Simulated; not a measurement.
For fcc Ag, PBEsol-D3(BJ) (plane waves, PAW) gives:

| Property | Value |
|---|---|
| equilibrium lattice constant a | 3.994 Å |
| cohesive energy | 3.66 eV/atom |

**Question.** What does Hartree–Fock (PAW) give for the same quantities?

**Answer.** 
- lattice constant a: 4.466 Å (grows by 12 %)
- cohesive energy: 0.78 eV/atom (drops by 2.88 eV/atom)

For comparison: lattice constant a 4.062 Å (measured, static lattice: zero-point anharmonic expansion removed, our sources range from 4.056 to 4.063; as tabulated in Mejia-Rodriguez and Trickey (2018), arXiv:1807.09216); cohesive energy 2.97 ± 0.008 eV/atom (measured, from 0 K enthalpies of formation; zero-point vibration energy (9/8 kB θD) added; as tabulated in Csonka et al. (2009), arXiv:0903.4037).

Changes are worked out from the printed values.

Unless a cell is named, each level is at its own relaxed cell (PBEsol-D3(BJ) 15.93, Hartree–Fock 22.26 Å³/atom).

Caveats: the Hartree–Fock cell is far larger than the measured one, which is the level's own overestimate for the same fcc phase. The program's density-functional and Hartree–Fock values are scalar-relativistic unless marked +SOC, with PAW data made under PBE.
